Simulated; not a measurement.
# BSO (quartet): SPW92, PBE, r2SCAN, PBE0, B3LYP over vertical spin and charge gaps and displaced geometries, cc-pVDZ

How well do these functionals follow the top wave-function level for BSO (quartet) over vertical spin and charge gaps and displaced geometries?

Program: an electronic-structure code, Gaussian basis. Level of theory: cc-pVDZ, all electrons in the functionals. These are calculated values, not measurements.

Plan: SPW92, PBE, r2SCAN, PBE0, B3LYP, at charge 0, quartet; charge 0, doublet; charge 0, sextet; charge 1, triplet; charge 1, quintet; displaced geometry v1; displaced geometry v2 (not every functional at every point).

41 further runs of the same task are left out: 15 for a known fault of the program, 13 that didn't finish, 13 set aside as unsound or not needed.

**1. The geometry**

The geometry is a PBE0/def2-TZVP stationary point (not a proven minimum).

3 atoms, charge 0, spin multiplicity 4.

Atoms are counted from 1 here; the program's logs count them from 0.

Bond lengths: B1–S2 1.760 Å, S2–O3 1.511 Å. Angles: B1–S2–O3 112.3°.

Coordinates:

| atom | x (Å) | y (Å) | z (Å) |
| --- | --- | --- | --- |
| B1 | 0.0000 | -0.5888 | 1.5274 |
| S2 | 0.0000 | 0.4080 | 0.0772 |
| O3 | 0.0000 | -0.4199 | -1.1869 |

No dispersion term is added. B3LYP takes the VWN-RPA correlation.

The geometry shown and the zero of energy belong to the point charge 0, quartet. The yardstick, UCCSD(T), and other wave-function levels (R restricted, U unrestricted, valence and pair active spaces) come from earlier runs.

**2. SPW92, charge 0, quartet**

File in.yaml:

```yaml
crystal:
  periodic: [false, false, false]
  atoms:
    - {symbol: B, position_ang: [0.000000, -0.588771, 1.527430]}
    - {symbol: S, position_ang: [0.000000, 0.408039, 0.077250]}
    - {symbol: O, position_ang: [0.000000, -0.419926, -1.186924]}
basis:
  gaussian: {orbitals: cc-pVDZ}
magnetization: {spin_polarized: true, initial_magnetization: 3}
hamiltonian: {xc: {name: SPW92}}
```

Launch:

```console
$ dft run in.yaml --threads 1 --pin off --events-out ev --progress --plain --max-ram 2393MiB
```

Standard output, shortened:

```text
Functional definition: SPW92
  name "SPW92"
  cite "Dirac, Proc. Camb. Phil. Soc. 26, 376 (1930) doi:10.1017/S0305004100016108"
  cite "Slater, Phys. Rev. 81, 385 (1951) doi:10.1103/PhysRev.81.385"
  cite "Perdew & Wang, Phys. Rev. B 45, 13244 (1992) doi:10.1103/PhysRevB.45.13244"
[...]
540 factors; their error is unknown
[...]
mean field -13493.39684044 eV, -495.8731877334 hartree, gradient 8.3e-6 eV, S^2 3.754499; 5 other end points of the search recorded, 0 dependent functions left out
reference -13493.39686180 eV, -495.8731885184 hartree; 16, 13 occupied and 30, 33 virtual orbitals, 540 factors
Total energy: -13493.39686180 eV, -495.8731885184 hartree
```

Run time: 3.6 s. Hardware: 1 thread of Intel Xeon at 2.50GHz, shared host.

From the report: ⟨S²⟩ of the determinant 3.754 (pure quartet: 3.75).

**3. SPW92, charge 1, quintet**

Edit in.yaml of step 2 so:

```diff
@@ -8,3 +8,4 @@
   gaussian: {orbitals: cc-pVDZ}
-magnetization: {spin_polarized: true, initial_magnetization: 3}
+total_charge: 1
+magnetization: {spin_polarized: true, initial_magnetization: 4}
 hamiltonian: {xc: {name: SPW92}}
```

The command is unchanged.

Standard output, shortened:

```text
Functional definition: SPW92
  name "SPW92"
  cite "Dirac, Proc. Camb. Phil. Soc. 26, 376 (1930) doi:10.1017/S0305004100016108"
  cite "Slater, Phys. Rev. 81, 385 (1951) doi:10.1103/PhysRev.81.385"
  cite "Perdew & Wang, Phys. Rev. B 45, 13244 (1992) doi:10.1103/PhysRevB.45.13244"
[...]
540 factors; their error is unknown
[...]
mean field -13482.55954593 eV, -495.4749245058 hartree, gradient 3.0e-5 eV, S^2 6.005672; 0 other end points of the search recorded, 0 dependent functions left out
reference -13482.55956813 eV, -495.4749253216 hartree; 16, 12 occupied and 30, 34 virtual orbitals, 540 factors
Total energy: -13482.55956813 eV, -495.4749253216 hartree
```

Run time: 1.9 s. Hardware: 1 thread of Intel Xeon at 2.50GHz, shared host.

From the report: ⟨S²⟩ of the determinant 6.006 (pure quintet: 6.00).

From charge 0, quartet: +10.837 eV.

**4. SPW92, displaced geometry v2**

File in.yaml:

```yaml
crystal:
  periodic: [false, false, false]
  atoms:
    - {symbol: B, position_ang: [0.113778, -0.586796, 1.520188]}
    - {symbol: S, position_ang: [-0.051097, 0.418388, 0.081602]}
    - {symbol: O, position_ang: [0.025524, -0.442001, -1.190752]}
basis:
  gaussian: {orbitals: cc-pVDZ}
magnetization: {spin_polarized: true, initial_magnetization: 3}
hamiltonian: {xc: {name: SPW92}}
```

Same command.

Standard output, shortened:

```text
Functional definition: SPW92
  name "SPW92"
  cite "Dirac, Proc. Camb. Phil. Soc. 26, 376 (1930) doi:10.1017/S0305004100016108"
  cite "Slater, Phys. Rev. 81, 385 (1951) doi:10.1103/PhysRev.81.385"
  cite "Perdew & Wang, Phys. Rev. B 45, 13244 (1992) doi:10.1103/PhysRevB.45.13244"
[...]
540 factors; their error is unknown
[...]
mean field -13493.43778462 eV, -495.8746924040 hartree, gradient 1.2e-5 eV, S^2 3.754968; 5 other end points of the search recorded, 0 dependent functions left out
reference -13493.43780601 eV, -495.8746931904 hartree; 16, 13 occupied and 30, 33 virtual orbitals, 540 factors
Total energy: -13493.43780601 eV, -495.8746931904 hartree
```

Wall time 2.9 s (1 thread of Intel Xeon at 2.50GHz, shared host).

From the report: ⟨S²⟩ of the determinant 3.755 (pure quartet: 3.75).

From charge 0, quartet: -0.041 eV.

**5. PBE, charge 0, quartet**

File in.yaml:

```yaml
crystal:
  periodic: [false, false, false]
  atoms:
    - {symbol: B, position_ang: [0.000000, -0.588771, 1.527430]}
    - {symbol: S, position_ang: [0.000000, 0.408039, 0.077250]}
    - {symbol: O, position_ang: [0.000000, -0.419926, -1.186924]}
basis:
  gaussian: {orbitals: cc-pVDZ}
magnetization: {spin_polarized: true, initial_magnetization: 3}
hamiltonian: {xc: {name: PBE}}
output: {orbitals: {seedname: orbitals}}
```

The command is unchanged.

Standard output, shortened:

```text
Functional definition: PBE
  name "PBE"
  cite "Perdew, Burke & Ernzerhof, Phys. Rev. Lett. 77, 3865 (1996) doi:10.1103/PhysRevLett.77.3865"
  parent pbe
[...]
540 factors; their error is unknown
[...]
mean field -13545.34054108 eV, -497.7820835230 hartree, gradient 2.2e-5 eV, S^2 3.755358; 4 other end points of the search recorded, 0 dependent functions left out
reference -13545.34056676 eV, -497.7820844668 hartree; 16, 13 occupied and 30, 33 virtual orbitals, 540 factors
Total energy: -13545.34056676 eV, -497.7820844668 hartree
```

It took 7.5 s on 1 thread of Intel Xeon at 2.50GHz, shared host.

From the report: ⟨S²⟩ of the determinant 3.755 (pure quartet: 3.75).

**6. PBE, charge 0, doublet**

Edit in.yaml of step 5 so:

```diff
@@ -8,3 +8,3 @@
   gaussian: {orbitals: cc-pVDZ}
-magnetization: {spin_polarized: true, initial_magnetization: 3}
+magnetization: {spin_polarized: true, initial_magnetization: 1}
 hamiltonian: {xc: {name: PBE}}
```

Same command.

Standard output, shortened:

```text
Functional definition: PBE
  name "PBE"
  cite "Perdew, Burke & Ernzerhof, Phys. Rev. Lett. 77, 3865 (1996) doi:10.1103/PhysRevLett.77.3865"
  parent pbe
[...]
540 factors; their error is unknown
[...]
mean field -13546.07347770 eV, -497.8090184471 hartree, gradient 1.1e-5 eV, S^2 0.755124; 14 other end points of the search recorded, 0 dependent functions left out
reference -13546.07350103 eV, -497.8090193045 hartree; 15, 14 occupied and 31, 32 virtual orbitals, 540 factors
Total energy: -13546.07350103 eV, -497.8090193045 hartree
```

Run time: 16 s. Hardware: 1 thread of Intel Xeon at 2.50GHz, shared host.

From the report: ⟨S²⟩ of the determinant 0.755 (pure doublet: 0.75).

From charge 0, quartet: -0.733 eV.

**7. PBE, charge 0, sextet**

Edit in.yaml of step 6 so:

```diff
@@ -8,3 +8,3 @@
   gaussian: {orbitals: cc-pVDZ}
-magnetization: {spin_polarized: true, initial_magnetization: 1}
+magnetization: {spin_polarized: true, initial_magnetization: 5}
 hamiltonian: {xc: {name: PBE}}
```

Same command.

Standard output, shortened:

```text
Functional definition: PBE
  name "PBE"
  cite "Perdew, Burke & Ernzerhof, Phys. Rev. Lett. 77, 3865 (1996) doi:10.1103/PhysRevLett.77.3865"
  parent pbe
[...]
540 factors; their error is unknown
[...]
mean field -13541.60562877 eV, -497.6448280272 hartree, gradient 1.9e-5 eV, S^2 8.754637; 0 other end points of the search recorded, 0 dependent functions left out
reference -13541.60565532 eV, -497.6448290030 hartree; 17, 12 occupied and 29, 34 virtual orbitals, 540 factors
Total energy: -13541.60565532 eV, -497.6448290030 hartree
```

It took 2.9 s on 1 thread of Intel Xeon at 2.50GHz, shared host.

From the report: ⟨S²⟩ of the determinant 8.755 (pure sextet: 8.75).

From charge 0, quartet: +3.735 eV.

**8. PBE, charge 1, triplet**

Edit in.yaml of step 7 so:

```diff
@@ -8,3 +8,4 @@
   gaussian: {orbitals: cc-pVDZ}
-magnetization: {spin_polarized: true, initial_magnetization: 5}
+total_charge: 1
+magnetization: {spin_polarized: true, initial_magnetization: 2}
 hamiltonian: {xc: {name: PBE}}
```

Launched as before.

Standard output, shortened:

```text
Functional definition: PBE
  name "PBE"
  cite "Perdew, Burke & Ernzerhof, Phys. Rev. Lett. 77, 3865 (1996) doi:10.1103/PhysRevLett.77.3865"
  parent pbe
[...]
540 factors; their error is unknown
[...]
mean field -13536.69273787 eV, -497.4642826170 hartree, gradient 1.4e-5 eV, S^2 2.006748; 8 other end points of the search recorded, 0 dependent functions left out
reference -13536.69276193 eV, -497.4642835010 hartree; 15, 13 occupied and 31, 33 virtual orbitals, 540 factors
Total energy: -13536.69276193 eV, -497.4642835010 hartree
```

It took 8 s on 1 thread of Intel Xeon at 2.50GHz, shared host.

From the report: ⟨S²⟩ of the determinant 2.007 (pure triplet: 2.00).

From charge 0, quartet: +8.648 eV.

**9. PBE, charge 1, quintet**

Edit in.yaml of step 8 so:

```diff
@@ -9,3 +9,3 @@
 total_charge: 1
-magnetization: {spin_polarized: true, initial_magnetization: 2}
+magnetization: {spin_polarized: true, initial_magnetization: 4}
 hamiltonian: {xc: {name: PBE}}
```

Same command.

Standard output, shortened:

```text
Functional definition: PBE
  name "PBE"
  cite "Perdew, Burke & Ernzerhof, Phys. Rev. Lett. 77, 3865 (1996) doi:10.1103/PhysRevLett.77.3865"
  parent pbe
[...]
540 factors; their error is unknown
[...]
mean field -13534.70511119 eV, -497.3912386835 hartree, gradient 1.9e-5 eV, S^2 6.006195; 0 other end points of the search recorded, 0 dependent functions left out
reference -13534.70513845 eV, -497.3912396855 hartree; 16, 12 occupied and 30, 34 virtual orbitals, 540 factors
Total energy: -13534.70513845 eV, -497.3912396855 hartree
```

Run time: 2.5 s. Hardware: 1 thread of Intel Xeon at 2.50GHz, shared host.

From the report: ⟨S²⟩ of the determinant 6.006 (pure quintet: 6.00).

From charge 0, quartet: +10.635 eV.

**10. PBE, displaced geometry v1**

File in.yaml:

```yaml
crystal:
  periodic: [false, false, false]
  atoms:
    - {symbol: B, position_ang: [-0.012354, -0.591710, 1.548115]}
    - {symbol: S, position_ang: [-0.013187, 0.388957, 0.086782]}
    - {symbol: O, position_ang: [0.034777, -0.379698, -1.220005]}
basis:
  gaussian: {orbitals: cc-pVDZ}
magnetization: {spin_polarized: true, initial_magnetization: 3}
hamiltonian: {xc: {name: PBE}}
output: {orbitals: {seedname: orbitals}}
```

Launched as before.

Standard output, shortened:

```text
Functional definition: PBE
  name "PBE"
  cite "Perdew, Burke & Ernzerhof, Phys. Rev. Lett. 77, 3865 (1996) doi:10.1103/PhysRevLett.77.3865"
  parent pbe
[...]
540 factors; their error is unknown
[...]
mean field -13545.34988352 eV, -497.7824268514 hartree, gradient 2.4e-5 eV, S^2 3.755458; 4 other end points of the search recorded, 0 dependent functions left out
reference -13545.34990905 eV, -497.7824277897 hartree; 16, 13 occupied and 30, 33 virtual orbitals, 540 factors
Total energy: -13545.34990905 eV, -497.7824277897 hartree
```

Run time: 11 s. Hardware: 1 thread of Intel Xeon at 2.50GHz, shared host.

From the report: ⟨S²⟩ of the determinant 3.755 (pure quartet: 3.75).

From charge 0, quartet: -0.009 eV.

**11. PBE, displaced geometry v2**

File in.yaml:

```yaml
crystal:
  periodic: [false, false, false]
  atoms:
    - {symbol: B, position_ang: [0.113778, -0.586796, 1.520188]}
    - {symbol: S, position_ang: [-0.051097, 0.418388, 0.081602]}
    - {symbol: O, position_ang: [0.025524, -0.442001, -1.190752]}
basis:
  gaussian: {orbitals: cc-pVDZ}
magnetization: {spin_polarized: true, initial_magnetization: 3}
hamiltonian: {xc: {name: PBE}}
output: {orbitals: {seedname: orbitals}}
```

Launched as before.

Standard output, shortened:

```text
Functional definition: PBE
  name "PBE"
  cite "Perdew, Burke & Ernzerhof, Phys. Rev. Lett. 77, 3865 (1996) doi:10.1103/PhysRevLett.77.3865"
  parent pbe
[...]
540 factors; their error is unknown
[...]
mean field -13545.40221611 eV, -497.7843500386 hartree, gradient 2.6e-5 eV, S^2 3.755922; 5 other end points of the search recorded, 0 dependent functions left out
reference -13545.40224177 eV, -497.7843509815 hartree; 16, 13 occupied and 30, 33 virtual orbitals, 540 factors
Total energy: -13545.40224177 eV, -497.7843509815 hartree
```

Run time: 7.5 s. Hardware: 1 thread of Intel Xeon at 2.50GHz, shared host.

From the report: ⟨S²⟩ of the determinant 3.756 (pure quartet: 3.75).

From charge 0, quartet: -0.062 eV.

**12. r2SCAN, charge 0, quartet**

File in.yaml:

```yaml
crystal:
  periodic: [false, false, false]
  atoms:
    - {symbol: B, position_ang: [0.000000, -0.588771, 1.527430]}
    - {symbol: S, position_ang: [0.000000, 0.408039, 0.077250]}
    - {symbol: O, position_ang: [0.000000, -0.419926, -1.186924]}
basis:
  gaussian: {orbitals: cc-pVDZ}
magnetization: {spin_polarized: true, initial_magnetization: 3}
hamiltonian: {xc: {name: r2SCAN}}
output: {forces: true}
```

Launched as before.

Standard output:

```text
Functional definition: r2SCAN
  name "r2SCAN"
  cite "Furness, Kaplan, Ning, Perdew & Sun, J. Phys. Chem. Lett. 11, 8208 (2020) doi:10.1021/acs.jpclett.0c02405"
  cite "Furness, Kaplan, Ning, Perdew & Sun, J. Phys. Chem. Lett. 11, 9248 (2020) doi:10.1021/acs.jpclett.0c03077"
  parent r2scan
  parameter k0 = 0.174
  parameter k1 = 0.065
  parameter a1 = 4.9479
  exchange = r2scan_x(k0 = k0, k1 = k1, a1 = a1)
  correlation = r2scan_c
540 factors; their error is unknown
mean field evaluation 1: about -13547.2253 eV, gradient 3.1e1 eV
mean field evaluation 2: about -13489.7276 eV, gradient 1.1e2 eV
mean field evaluation 4: about -13550.4435 eV, gradient 9.1e0 eV
mean field evaluation 8: about -13551.0688 eV, gradient 8.6e-2 eV
mean field evaluation 16: about -13551.0342 eV, gradient 1.7e-4 eV
mean field evaluation 32: about -13550.7769 eV, gradient 5.2e0 eV
mean field -13551.03424197 eV, -497.9913231715 hartree, gradient 3.2e-5 eV, S^2 3.762286; 4 other end points of the search recorded, 0 dependent functions left out
the calculation of the forces begins
reference -13551.03424968 eV, -497.9913234547 hartree; 16, 13 occupied and 30, 33 virtual orbitals, 540 factors
Total energy: -13551.03424968 eV, -497.9913234547 hartree
Atom 0 at     0.000000    -0.588771     1.527430 Å, force    -0.000000    -0.412364     0.569346 eV/Å
Atom 1 at     0.000000     0.408039     0.077250 Å, force     0.000000     1.836146     1.567743 eV/Å
Atom 2 at     0.000000    -0.419926    -1.186924 Å, force    -0.000000    -1.423782    -2.137089 eV/Å
Dipole moment:     0.000000     0.163939     0.219524 e Å
```

It took 12 s on 1 thread of Intel Xeon at 2.50GHz, shared host.

From the report: ⟨S²⟩ of the determinant 3.762 (pure quartet: 3.75).

**13. r2SCAN, charge 0, doublet**

Edit in.yaml of step 12 so:

```diff
@@ -8,3 +8,3 @@
   gaussian: {orbitals: cc-pVDZ}
-magnetization: {spin_polarized: true, initial_magnetization: 3}
+magnetization: {spin_polarized: true, initial_magnetization: 1}
 hamiltonian: {xc: {name: r2SCAN}}
```

Same command.

Standard output:

```text
Functional definition: r2SCAN
  name "r2SCAN"
  cite "Furness, Kaplan, Ning, Perdew & Sun, J. Phys. Chem. Lett. 11, 8208 (2020) doi:10.1021/acs.jpclett.0c02405"
  cite "Furness, Kaplan, Ning, Perdew & Sun, J. Phys. Chem. Lett. 11, 9248 (2020) doi:10.1021/acs.jpclett.0c03077"
  parent r2scan
  parameter k0 = 0.174
  parameter k1 = 0.065
  parameter a1 = 4.9479
  exchange = r2scan_x(k0 = k0, k1 = k1, a1 = a1)
  correlation = r2scan_c
540 factors; their error is unknown
mean field evaluation 1: about -13546.2795 eV, gradient 3.6e1 eV
mean field evaluation 2: about -13379.6052 eV, gradient 1.4e2 eV
mean field evaluation 4: about -13538.7168 eV, gradient 4.5e1 eV
mean field evaluation 8: about -13551.5491 eV, gradient 8.7e-2 eV
mean field evaluation 16: about -13551.5143 eV, gradient 5.6e-3 eV
mean field evaluation 32: about -13551.5143 eV, gradient 2.1e-5 eV
mean field evaluation 64: about -13550.3067 eV, gradient 1.0e1 eV
mean field evaluation 96: about -13550.3067 eV, gradient 1.0e1 eV
mean field -13551.51425765 eV, -498.0089634224 hartree, gradient 5.4e-6 eV, S^2 0.763840; 14 other end points of the search recorded, 0 dependent functions left out
the calculation of the forces begins
reference -13551.51426460 eV, -498.0089636779 hartree; 15, 14 occupied and 31, 32 virtual orbitals, 540 factors
Total energy: -13551.51426460 eV, -498.0089636779 hartree
Atom 0 at     0.000000    -0.588771     1.527430 Å, force     0.000000    -0.252557     0.622949 eV/Å
Atom 1 at     0.000000     0.408039     0.077250 Å, force    -0.000000     1.206834     1.141717 eV/Å
Atom 2 at     0.000000    -0.419926    -1.186924 Å, force    -0.000000    -0.954277    -1.764666 eV/Å
Dipole moment:     0.000000     0.200618     0.335135 e Å
```

Run time: 31 s. Hardware: 1 thread of Intel Xeon at 2.50GHz, shared host.

From the report: ⟨S²⟩ of the determinant 0.764 (pure doublet: 0.75).

From charge 0, quartet: -0.480 eV.

**14. r2SCAN, charge 0, sextet**

Edit in.yaml of step 13 so:

```diff
@@ -8,3 +8,3 @@
   gaussian: {orbitals: cc-pVDZ}
-magnetization: {spin_polarized: true, initial_magnetization: 1}
+magnetization: {spin_polarized: true, initial_magnetization: 5}
 hamiltonian: {xc: {name: r2SCAN}}
```

Launched as before.

Standard output:

```text
Functional definition: r2SCAN
  name "r2SCAN"
  cite "Furness, Kaplan, Ning, Perdew & Sun, J. Phys. Chem. Lett. 11, 8208 (2020) doi:10.1021/acs.jpclett.0c02405"
  cite "Furness, Kaplan, Ning, Perdew & Sun, J. Phys. Chem. Lett. 11, 9248 (2020) doi:10.1021/acs.jpclett.0c03077"
  parent r2scan
  parameter k0 = 0.174
  parameter k1 = 0.065
  parameter a1 = 4.9479
  exchange = r2scan_x(k0 = k0, k1 = k1, a1 = a1)
  correlation = r2scan_c
540 factors; their error is unknown
mean field evaluation 1: about -13545.8300 eV, gradient 1.8e1 eV
mean field evaluation 2: about -13541.1795 eV, gradient 3.8e1 eV
mean field evaluation 4: about -13547.5111 eV, gradient 2.4e0 eV
mean field evaluation 8: about -13547.5162 eV, gradient 7.9e-2 eV
mean field evaluation 16: about -13547.5163 eV, gradient 2.2e-5 eV
mean field -13547.51627166 eV, -497.8620401471 hartree, gradient 2.2e-5 eV, S^2 8.761038; 0 other end points of the search recorded, 0 dependent functions left out
the calculation of the forces begins
reference -13547.51627949 eV, -497.8620404350 hartree; 17, 12 occupied and 29, 34 virtual orbitals, 540 factors
Total energy: -13547.51627949 eV, -497.8620404350 hartree
Atom 0 at     0.000000    -0.588771     1.527430 Å, force    -0.000000    -1.403346     2.093648 eV/Å
Atom 1 at     0.000000     0.408039     0.077250 Å, force    -0.000000     3.096750     0.554558 eV/Å
Atom 2 at     0.000000    -0.419926    -1.186924 Å, force     0.000000    -1.693403    -2.648205 eV/Å
Dipole moment:     0.000000     0.353226    -0.309568 e Å
```

Wall time 8 s (1 thread of Intel Xeon at 2.50GHz, shared host).

From the report: ⟨S²⟩ of the determinant 8.761 (pure sextet: 8.75).

From charge 0, quartet: +3.518 eV.

**15. r2SCAN, charge 1, triplet**

Edit in.yaml of step 14 so:

```diff
@@ -8,3 +8,4 @@
   gaussian: {orbitals: cc-pVDZ}
-magnetization: {spin_polarized: true, initial_magnetization: 5}
+total_charge: 1
+magnetization: {spin_polarized: true, initial_magnetization: 2}
 hamiltonian: {xc: {name: r2SCAN}}
```

Launched as before.

Standard output:

```text
Functional definition: r2SCAN
  name "r2SCAN"
  cite "Furness, Kaplan, Ning, Perdew & Sun, J. Phys. Chem. Lett. 11, 8208 (2020) doi:10.1021/acs.jpclett.0c02405"
  cite "Furness, Kaplan, Ning, Perdew & Sun, J. Phys. Chem. Lett. 11, 9248 (2020) doi:10.1021/acs.jpclett.0c03077"
  parent r2scan
  parameter k0 = 0.174
  parameter k1 = 0.065
  parameter a1 = 4.9479
  exchange = r2scan_x(k0 = k0, k1 = k1, a1 = a1)
  correlation = r2scan_c
540 factors; their error is unknown
mean field evaluation 1: about -13523.0877 eV, gradient 6.5e1 eV
mean field evaluation 2: about -13251.0910 eV, gradient 1.7e2 eV
mean field evaluation 4: about -13530.8343 eV, gradient 4.1e1 eV
mean field evaluation 8: about -13542.2082 eV, gradient 2.5e-1 eV
mean field evaluation 16: about -13542.1732 eV, gradient 4.3e-3 eV
mean field evaluation 32: about -13542.1397 eV, gradient 8.6e-1 eV
mean field -13542.17318134 eV, -497.6656851996 hartree, gradient 5.5e-5 eV, S^2 2.017137; 3 other end points of the search recorded, 0 dependent functions left out
the calculation of the forces begins
reference -13542.17318885 eV, -497.6656854757 hartree; 15, 13 occupied and 31, 33 virtual orbitals, 540 factors
Total energy: -13542.17318885 eV, -497.6656854757 hartree
Atom 0 at     0.000000    -0.588771     1.527430 Å, force    -0.000000    -1.420030     1.515478 eV/Å
Atom 1 at     0.000000     0.408039     0.077250 Å, force     0.000000     2.294791    -0.842509 eV/Å
Atom 2 at     0.000000    -0.419926    -1.186924 Å, force    -0.000000    -0.874761    -0.672970 eV/Å
Dipole moment:     0.000000    -0.088563     0.900815 e Å
```

It took 7.5 s on 1 thread of Intel Xeon at 2.50GHz, shared host.

From the report: ⟨S²⟩ of the determinant 2.017 (pure triplet: 2.00).

From charge 0, quartet: +8.861 eV.

**16. r2SCAN, charge 1, quintet**

Edit in.yaml of step 15 so:

```diff
@@ -9,4 +9,3 @@
 total_charge: 1
-magnetization: {spin_polarized: true, initial_magnetization: 2}
+magnetization: {spin_polarized: true, initial_magnetization: 4}
 hamiltonian: {xc: {name: r2SCAN}}
-output: {forces: true}
```

Launched as before.

Standard output, shortened:

```text
Functional definition: r2SCAN
  name "r2SCAN"
  cite "Furness, Kaplan, Ning, Perdew & Sun, J. Phys. Chem. Lett. 11, 8208 (2020) doi:10.1021/acs.jpclett.0c02405"
  cite "Furness, Kaplan, Ning, Perdew & Sun, J. Phys. Chem. Lett. 11, 9248 (2020) doi:10.1021/acs.jpclett.0c03077"
  parent r2scan
[...]
540 factors; their error is unknown
[...]
mean field -13540.44192348 eV, -497.6020626468 hartree, gradient 2.9e-5 eV, S^2 6.013202; 0 other end points of the search recorded, 0 dependent functions left out
reference -13540.44193161 eV, -497.6020629455 hartree; 16, 12 occupied and 30, 34 virtual orbitals, 540 factors
Total energy: -13540.44193161 eV, -497.6020629455 hartree
```

Run time: 6 s. Hardware: 1 thread of Intel Xeon at 2.50GHz, shared host.

From the report: ⟨S²⟩ of the determinant 6.013 (pure quintet: 6.00).

From charge 0, quartet: +10.592 eV.

(Continued in part 2 of 3.)
